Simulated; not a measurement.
ZrSe₂:
```xyz
3
Lattice="3.7359 0.0000 0.0000 -1.8679 3.2353 0.0000 0.0000 0.0000 6.0351" Properties=species:S:1:pos:R:3 pbc="T T T"
Zr     0.0000     0.0000     0.0000
Se     0.0000     2.1569     1.5982
Se     1.8679     1.0784     4.4368
```

Relaxed with PBE+D3(BJ). Special points in fractions of this cell's reciprocal vectors: Γ (0.000, 0.000, 0.000); M (0.500, 0.000, 0.000); K (0.333, 0.333, 0.000); A (0.000, 0.000, 0.500); L (0.500, 0.000, 0.500); H (0.333, 0.333, 0.500).

Q: List the band energies nearest the Fermi level at these points for plane-wave PAW PBE+D3(BJ).

A: In eV from the Fermi level; about four levels below and three above (degenerate sets whole), none deeper than 8.9 eV; points with the same levels are listed once.

| k | below | above |
|---|---|---|
| Γ | -2.76 -2.76 -0.11 -0.11 0.00 | 0.95 0.95 1.23 |
| M | -2.98 -2.59 -2.53 -1.56 | 0.26 2.53 2.95 |
| K | -3.87 -3.87 -2.56 -2.56 -1.91 | 1.73 2.52 2.52 |
| A | -2.68 -2.68 -2.57 -0.38 -0.38 | 0.91 0.91 1.74 |
| L | -2.86 -2.82 -1.07 -1.06 | 0.02 2.52 2.92 |
| H | -3.49 -2.81 -2.22 -2.22 | 1.79 1.95 1.95 |

Space group P-3m1 (CdI2 type). The cell was relaxed with PBE+D3(BJ) under the symmetry of its start; of distortions, only those at the zone centre were tested. No spin polarisation was allowed. The measured gap is 1.18 eV (fundamental, indirect; temperature not stated; sources disagree; as given in Miłosz Rybak, Tomasz Woźniak, Magdalena Birowska et al., Nanomaterials (2022), arXiv:2210.12074), which this level misses. The Fermi level of a semimetal is unsure by some 0.05 eV on such meshes. Spin–orbit coupling is left out wherever it is not named.

Potentials: the later of the program's two PAW sets.
